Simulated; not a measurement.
In LDA (plane waves, PAW), Au in the fcc (Cu type) structure (Fm-3m) relaxes to a = 4.046 Å. Au has 12 nearest neighbours from 2.86 Å (cuboctahedral).

Electronic character: metallic (no gap).

Measured, for comparison: a (Å) 4.062 [static lattice; 0 K; as given in Daniel Mejia-Rodriguez, S. B. Trickey, Physical review. B. (2018), arXiv:1807.09216] against 4.046. The calculation is for a static lattice.

The cell was relaxed with LDA under the symmetry of its start. Spin–orbit coupling is left out wherever it is not named.

Potentials: the later of the program's two PAW sets.
